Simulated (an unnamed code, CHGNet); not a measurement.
**Ladder of methods for the lattice parameter c of 1T (CdI2-type) PtSe2**

Reference value: 5.074 Å (measured, temperature not stated, zero-point anharmonic expansion removed (computed with revB86b-DF2); no thermal correction; as tabulated in Björkman (2014), arXiv:1406.2436).

```
level (code)           value (Å)  difference (%)
---------------------  ---------  --------------
CHGNet 0.3.0               5.824           +14.8
LDA (unnamed code)               4.762           -6.15
PBE (unnamed code)               6.475             +28
PBE-D3(BJ) (unnamed code)        4.823           -4.95
PBE-D4 (unnamed code)            4.823           -4.95
r²SCAN (unnamed code)            5.831           +14.9
HSE06-D3(BJ) (unnamed code)      4.781           -5.77
PBE0 (unnamed code)              6.608             +30
PBE0-D4 (unnamed code)           4.967           -2.11
```

Leaving aside CHGNet 0.3.0 (a potential trained on DFT data): The reference's temperature isn't stated, so close values are not ranked against it. Off by more than 1.75 %, or 2.45 % on the side where a correction would as a rule narrow the miss (bounds picked here): PBE0 (+30 %), PBE (+28 %), r²SCAN (+14.9 %), LDA (-6.15 %), HSE06-D3(BJ) (-5.77 %), PBE-D4 (-4.95 %), PBE-D3(BJ) (-4.95 %).

The reference has its zero-point expansion removed but not its thermal expansion, while the calculations are for a static lattice, so the differences are not the levels' errors alone.  Density-functional levels without +SOC have no spin–orbit coupling. CHGNet 0.3.0: it was trained on PBE and PBE+U data, which have no dispersion term, and its long c is close to that of r²SCAN. LDA: LDA has no dispersion term either, though it tends to give short spacings of layers, chains or molecules. PBE, r²SCAN: for a layered or molecular solid the relaxed cell lies over 5 % above the published volume, where the minimum can be shallow. PBE, r²SCAN, PBE0: the cell comes from a level without a dispersion term, which matters for the spacing of layers, chains or molecules. HSE06-D3(BJ), PBE0-D4: exact exchange on metals is sensitive to the k mesh and can open a false gap. HSE06-D3(BJ), PBE0-D4: the run warned that the count of filled bands differs between k points. Cutoffs and k meshes differ between the levels. The unnamed code's density-functional and Hartree–Fock values are scalar-relativistic unless marked +SOC, with PAW data made under PBE.

Machine-learned potentials (CHGNet 0.3.0) are trained on DFT data: a solid inside that data is no test of them.

Differences are worked out from the printed values.

The unnamed code is a quantum-chemistry and plane-wave program.
